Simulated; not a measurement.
According to r²SCAN+D4 (plane waves, PAW), In in the body-centred tetragonal structure (I4/mmm) relaxes to a = 3.206 Å, c = 5.022 Å. In has 12 nearest neighbours from 3.21 Å (cuboctahedral).

Electronic character: metallic (no gap).

Measured, for comparison: V (Å³/atom) 25.70 [static lattice; 0 K; as given in K. Lejaeghere, V. Van Speybroeck, G. Van Oost et al., Critical reviews in solid state and materials sciences (2013), arXiv:1204.2733] against 25.80. The calculation is for a static lattice.

Symmetry was held in the r²SCAN+D4 relaxation. The pairwise dispersion correction was not fitted to metals. Axis ratios of metals converge slowly with the k-mesh, so a and c are less sure than the volume. Scalar-relativistic: spin–orbit coupling is off unless named, which matters more the heavier the elements.

Potentials: the later of the program's two PAW sets.
